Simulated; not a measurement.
**NH4+ (singlet): from Hartree-Fock to the top rungs at scale of all distances = 1.000, 6-31G**

How much of the correlation energy of NH4+ (singlet) does each wave-function method recover here?

The runs use an electronic-structure code, Gaussian basis; 6-31G, core rule «outside noble gas», up to 1 orbitals frozen.

Plan: UHF; CCSD(T) on RHF; BCCD(T) on RHF; CISD; CCSDT(Q) on RHF; CISDTQ; CCSDTQ on RHF; CASSCF and MRCISD+Q, 2 electrons in 2 orbitals; CASSCF and NEVPT2, 2 electrons in 2 orbitals; CASSCF and MRCISD+Q, 8 electrons in 8 orbitals; CASSCF and NEVPT4(SD), 8 electrons in 8 orbitals; CASSCF and NEVPT2, 8 electrons in 8 orbitals; Full CI.

18 further runs of the same task are left out: 17 that didn't finish, 1 set aside as unsound or not needed.

### Step 1. The geometry

The geometry derives from a PBE0/def2-TZVP stationary point (not a proven minimum). All distances are scaled together.

5 atoms, charge 1, spin multiplicity 1.

Atoms are counted from 1 here; the program's logs count them from 0.

Bond lengths: N1–H2 1.024 Å, N1–H3 1.024 Å, N1–H4 1.024 Å, N1–H5 1.024 Å. Angles: H2–N1–H3 109.5°, H2–N1–H4 109.5°, H2–N1–H5 109.5°, H3–N1–H4 109.5°, H3–N1–H5 109.5°, H4–N1–H5 109.5°.

In the tables R marks a restricted determinant and U an unrestricted one; 'valence' is the active space of 8 electrons in 8 orbitals; 'pair' is the active space of 2 electrons in 2 orbitals; energies count from the table's Hartree-Fock row.

### Step 2. UHF

in.yaml

```yaml
crystal:
  periodic: [false, false, false]
  atoms:
    - {symbol: N, position_ang: [0.000000, 0.000000, 0.000000]}
    - {symbol: H, position_ang: [0.590343, 0.592302, 0.590214]}
    - {symbol: H, position_ang: [-0.592921, -0.588246, 0.591684]}
    - {symbol: H, position_ang: [-0.588983, 0.589598, -0.594267]}
    - {symbol: H, position_ang: [0.591561, -0.593654, -0.587631]}
basis:
  gaussian: {orbitals: 6-31G}
total_charge: 1
magnetization: {spin_polarized: true, initial_magnetization: 0}
hamiltonian: {xc: hf}
output: {orbitals: {seedname: orbitals}}
```

Started as:

```console
$ dft run in.yaml --threads 1 --pin off --events-out ev --progress --plain --max-ram 2393MiB
```

Standard output:

```text
Functional definition: HF
  name "HF"
  cite "Fock, Z. Phys. 61, 126 (1930) doi:10.1007/BF01340294"
  parent pbe
  exchange = exact_x
  correlation = 0
260 factors; integrals over basis functions are off by at most 2.3e-4 eV
mean field evaluation 1: about -1534.4401 eV, gradient 3.0e1 eV
mean field evaluation 2: about -1534.4369 eV, gradient 3.0e1 eV
mean field evaluation 4: about -1537.8764 eV, gradient 8.3e-1 eV
mean field evaluation 8: about -1537.8801 eV, gradient 2.4e-6 eV
mean field -1537.88006243 eV, -56.5160498819 hartree, gradient 8.5e-6 eV, S^2 0.000000; 0 other end points of the search recorded, 0 dependent functions left out
reference -1537.88006243 eV, -56.5160498819 hartree; 5, 5 occupied and 12, 12 virtual orbitals, 260 factors
Total energy: -1537.88006243 eV, -56.5160498819 hartree
```

It took 0.91 s on 1 thread of AMD EPYC 7R43, shared host.

From the report: ⟨S²⟩ of the determinant 0.000 (pure singlet: 0.00).

The unrestricted search falls back on the restricted solution.

### Step 3. CCSD(T) on RHF

Edit in.yaml of step 2 so:

```diff
@@ -11,4 +11,4 @@
 total_charge: 1
-magnetization: {spin_polarized: true, initial_magnetization: 0}
-hamiltonian: {xc: hf}
-output: {orbitals: {seedname: orbitals}}
+magnetization: {spin_polarized: false}
+correlation: {method: ccsd_t, electrons: outside_noble_gas}
+output: {forces: true}
```

Same command.

Standard output (excerpt; [...] marks lines left out):

```text
Functional definition: HF
  name "HF"
  cite "Fock, Z. Phys. 61, 126 (1930) doi:10.1007/BF01340294"
  parent pbe
[...]
260 factors; integrals over basis functions are off by at most 2.3e-4 eV
[...]
mean field -1537.88006243 eV, -56.5160498819 hartree, gradient 3.0e-6 eV, S^2 0.000000; 0 other end points of the search recorded, 0 dependent functions left out
1 core orbitals not correlated: weight in the atoms' cores, before any rotation towards them, 1.000 or more for the frozen orbitals, at most 0.000 for the correlated occupied ones
reference -1537.88006243 eV, -56.5160498819 hartree; 4, 4 occupied and 12, 12 virtual orbitals, 260 factors
second order -3.19798125 eV of doubles, -0.00000000 eV of singles
cycle   1  -3.45618742 eV  change   -2.6e-1 eV  update   3.7e-2
[...]
cycle   7  -3.60888468 eV  change   -7.7e-6 eV  update   3.3e-6
perturbative correction -0.03613324 eV, -0.0013278720 hartree
[...]
Total energy: -1541.52508036 eV, -56.6500018198 hartree
Atom 0 at     0.000000     0.000000     0.000000 Å, force     0.000000    -0.000000    -0.000019 eV/Å
Atom 1 at     0.590343     0.592302     0.590214 Å, force     0.198840     0.199499     0.198793 eV/Å
Atom 2 at    -0.592921    -0.588246     0.591684 Å, force    -0.199708    -0.198133     0.199288 eV/Å
Atom 3 at    -0.588983     0.589598    -0.594267 Å, force    -0.198367     0.198574    -0.200148 eV/Å
Atom 4 at     0.591561    -0.593654    -0.587631 Å, force     0.199235    -0.199940    -0.197914 eV/Å
Dipole moment:    -0.000000    -0.000000    -0.000000 e Å
```

Run time: 0.21 s. Hardware: 1 thread of AMD EPYC 7R43, shared host.

From the report: correlation -3.6450 eV; T1 0.006; largest double amplitude 0.04.

### Step 4. BCCD(T) on RHF

Edit in.yaml of step 3 so:

```diff
@@ -12,3 +12,2 @@
 magnetization: {spin_polarized: false}
-correlation: {method: ccsd_t, electrons: outside_noble_gas}
-output: {forces: true}
+correlation: {method: bccd_t, electrons: outside_noble_gas}
```

The command is unchanged.

Standard output (excerpt; [...] marks lines left out):

```text
Functional definition: HF
  name "HF"
  cite "Fock, Z. Phys. 61, 126 (1930) doi:10.1007/BF01340294"
  parent pbe
[...]
260 factors; integrals over basis functions are off by at most 2.3e-4 eV
[...]
mean field -1537.88006243 eV, -56.5160498819 hartree, gradient 3.0e-6 eV, S^2 0.000000; 0 other end points of the search recorded, 0 dependent functions left out
1 core orbitals not correlated: weight in the atoms' cores, before any rotation towards them, 1.000 or more for the frozen orbitals, at most 0.000 for the correlated occupied ones
reference -1537.88006243 eV, -56.5160498819 hartree; 4, 4 occupied and 12, 12 virtual orbitals, 260 factors
second order -3.19798125 eV of doubles, -0.00000000 eV of singles
cycle   1  -3.45894580 eV  change   -2.6e-1 eV  update   3.7e-2
[...]
cycle   7  -3.60787952 eV  change   -7.3e-6 eV  update   3.7e-6
perturbative correction -0.03706897 eV, -0.0013622596 hartree
Total energy: -1541.52501093 eV, -56.6499992685 hartree
```

Run time: 0.21 s. Hardware: 1 thread of AMD EPYC 7R43, shared host.

From the report: correlation -3.6449 eV; largest double amplitude 0.04.

### Step 5. CISD

Edit in.yaml of step 4 so:

```diff
@@ -11,3 +11,2 @@
 total_charge: 1
-magnetization: {spin_polarized: false}
-correlation: {method: bccd_t, electrons: outside_noble_gas}
+correlation: {active_space: {ras: {orbitals: [4, 0, 12], electrons: 8, max_holes: 2, max_particles: 2}, fixed_orbitals: true}}
```

Same command.

Standard output:

```text
Functional definition: HF
  name "HF"
  cite "Fock, Z. Phys. 61, 126 (1930) doi:10.1007/BF01340294"
  parent pbe
  exchange = exact_x
  correlation = 0
260 factors; integrals over basis functions are off by at most 2.3e-4 eV
mean field evaluation 1: about -1534.4401 eV, gradient 4.3e1 eV
mean field evaluation 2: about -1534.4369 eV, gradient 4.3e1 eV
mean field evaluation 4: about -1537.8764 eV, gradient 1.2e0 eV
mean field evaluation 8: about -1537.8801 eV, gradient 1.5e-6 eV
mean field -1537.88006243 eV, -56.5160498819 hartree, gradient 3.0e-6 eV, S^2 0.000000; 0 other end points of the search recorded, 0 dependent functions left out
reference -1537.88006243 eV, -56.5160498819 hartree; 5, 5 occupied and 12, 12 virtual orbitals, 260 factors
state -1541.34657930 eV, -56.6434420270 hartree
Total energy: -1541.34657930 eV, -56.6434420270 hartree
```

Wall time 0.18 s (1 thread of AMD EPYC 7R43, shared host).

From the report: 889 determinants.

### Step 6. CCSDT(Q) on RHF

Edit in.yaml of step 5 so:

```diff
@@ -11,2 +11,3 @@
 total_charge: 1
-correlation: {active_space: {ras: {orbitals: [4, 0, 12], electrons: 8, max_holes: 2, max_particles: 2}, fixed_orbitals: true}}
+magnetization: {spin_polarized: false}
+correlation: {method: ccsdt_q, electrons: outside_noble_gas}
```

Same command.

Standard output (excerpt; [...] marks lines left out):

```text
Functional definition: HF
  name "HF"
  cite "Fock, Z. Phys. 61, 126 (1930) doi:10.1007/BF01340294"
  parent pbe
[...]
402 factors; integrals over basis functions are off by at most 2.2e-8 eV
[...]
mean field -1537.88003739 eV, -56.5160489614 hartree, gradient 1.1e-6 eV, S^2 0.000000; 0 other end points of the search recorded, 0 dependent functions left out
1 core orbitals not correlated: weight in the atoms' cores, before any rotation towards them, 1.000 or more for the frozen orbitals, at most 0.000 for the correlated occupied ones
reference -1537.88003739 eV, -56.5160489614 hartree; 4, 4 occupied and 12, 12 virtual orbitals, 402 factors
second order -3.19804904 eV of doubles, -0.00000000 eV of singles
cycle   1  -3.45621817 eV  change   -2.6e-1 eV  update   3.9e-2
[...]
cycle   9  -3.64828553 eV  change   -6.8e-7 eV  update   4.9e-7
perturbative correction -0.00724953 eV, -0.0002664153 hartree
Total energy: -1541.53557245 eV, -56.6503873973 hartree
```

It took 0.48 s on 1 thread of AMD EPYC 7R43, shared host.

From the report: correlation -3.6555 eV; T1 0.006; largest double amplitude 0.04.

### Step 7. CISDTQ

Edit in.yaml of step 6 so:

```diff
@@ -11,3 +11,2 @@
 total_charge: 1
-magnetization: {spin_polarized: false}
-correlation: {method: ccsdt_q, electrons: outside_noble_gas}
+correlation: {active_space: {ras: {orbitals: [4, 0, 12], electrons: 8, max_holes: 4, max_particles: 4}, fixed_orbitals: true}}
```

Launched as before.

Standard output:

```text
Functional definition: HF
  name "HF"
  cite "Fock, Z. Phys. 61, 126 (1930) doi:10.1007/BF01340294"
  parent pbe
  exchange = exact_x
  correlation = 0
260 factors; integrals over basis functions are off by at most 2.3e-4 eV
mean field evaluation 1: about -1534.4401 eV, gradient 4.3e1 eV
mean field evaluation 2: about -1534.4369 eV, gradient 4.3e1 eV
mean field evaluation 4: about -1537.8764 eV, gradient 1.2e0 eV
mean field evaluation 8: about -1537.8801 eV, gradient 1.5e-6 eV
mean field -1537.88006243 eV, -56.5160498819 hartree, gradient 3.0e-6 eV, S^2 0.000000; 0 other end points of the search recorded, 0 dependent functions left out
reference -1537.88006243 eV, -56.5160498819 hartree; 5, 5 occupied and 12, 12 virtual orbitals, 260 factors
state -1541.53044377 eV, -56.6501989217 hartree
Total energy: -1541.53044377 eV, -56.6501989217 hartree
```

Wall time 0.66 s (1 thread of AMD EPYC 7R43, shared host).

From the report: 71,423 determinants.

### Step 8. CCSDTQ on RHF

Edit in.yaml of step 7 so:

```diff
@@ -11,2 +11,3 @@
 total_charge: 1
-correlation: {active_space: {ras: {orbitals: [4, 0, 12], electrons: 8, max_holes: 4, max_particles: 4}, fixed_orbitals: true}}
+magnetization: {spin_polarized: false}
+correlation: {method: ccsdtq, electrons: outside_noble_gas}
```

Same command.

Standard output (excerpt; [...] marks lines left out):

```text
Functional definition: HF
  name "HF"
  cite "Fock, Z. Phys. 61, 126 (1930) doi:10.1007/BF01340294"
  parent pbe
[...]
402 factors; integrals over basis functions are off by at most 2.2e-8 eV
[...]
mean field -1537.88003739 eV, -56.5160489614 hartree, gradient 1.1e-6 eV, S^2 0.000000; 0 other end points of the search recorded, 0 dependent functions left out
1 core orbitals not correlated: weight in the atoms' cores, before any rotation towards them, 1.000 or more for the frozen orbitals, at most 0.000 for the correlated occupied ones
reference -1537.88003739 eV, -56.5160489614 hartree; 4, 4 occupied and 12, 12 virtual orbitals, 402 factors
second order -3.19804904 eV of doubles, -0.00000000 eV of singles
cycle   1  -3.45621808 eV  change   -2.6e-1 eV  update   3.9e-2
[...]
cycle  10  -3.65526816 eV  change   -2.1e-8 eV  update   1.2e-7
Total energy: -1541.53530555 eV, -56.6503775886 hartree
```

It took 2.6 s on 1 thread of AMD EPYC 7R43, shared host.

From the report: correlation -3.6553 eV; T1 0.006; largest double amplitude 0.04.

### Step 9. CASSCF and MRCISD+Q, 2 electrons in 2 orbitals

Edit in.yaml of step 8 so:

```diff
@@ -11,3 +11,2 @@
 total_charge: 1
-magnetization: {spin_polarized: false}
-correlation: {method: ccsdtq, electrons: outside_noble_gas}
+correlation: {method: fic_mrcisd_q, electrons: outside_noble_gas, active_space: {window: {electrons: 2, orbitals: 2}}}
```

Launched as before.

Standard output (excerpt; [...] marks lines left out):

```text
Functional definition: HF
  name "HF"
  cite "Fock, Z. Phys. 61, 126 (1930) doi:10.1007/BF01340294"
  parent pbe
[...]
260 factors; integrals over basis functions are off by at most 2.3e-4 eV
[...]
mean field -1537.88006243 eV, -56.5160498819 hartree, gradient 3.0e-6 eV, S^2 0.000000; 0 other end points of the search recorded, 0 dependent functions left out
reference -1537.88006243 eV, -56.5160498819 hartree; 5, 5 occupied and 12, 12 virtual orbitals, 260 factors
state -1538.37090426 eV, -56.5340879864 hartree
contracted CI cycle   1: correlation 0.00000000 eV, 0.0000000000 hartree, residual 1.57e1 eV
contracted CI cycle   2: correlation -2.88013908 eV, -0.1058431589 hartree, residual 3.03e0 eV
contracted CI cycle   3: correlation -3.01138897 eV, -0.1106665035 hartree, residual 7.34e-1 eV
contracted CI cycle   4: correlation -3.01956935 eV, -0.1109671270 hartree, residual 1.57e-1 eV
contracted CI cycle   5: correlation -3.01994268 eV, -0.1109808466 hartree, residual 3.87e-2 eV
contracted CI cycle   6: correlation -3.01996481 eV, -0.1109816597 hartree, residual 1.06e-2 eV
contracted CI cycle   7: correlation -3.01996634 eV, -0.1109817160 hartree, residual 2.65e-3 eV
contracted CI cycle   8: correlation -3.01996644 eV, -0.1109817195 hartree, residual 5.19e-4 eV
state -1538.37090426 eV, -56.5340879864 hartree; corrected -1541.51488909 eV, -56.6496272979 hartree
Total energy: -1541.51488909 eV, -56.6496272979 hartree
```

It took 0.3 s on 1 thread of AMD EPYC 7R43, shared host.

From the report: 4 determinants; active occupations 1.98, 0.02.

(Part 1 of 2 ends here.)
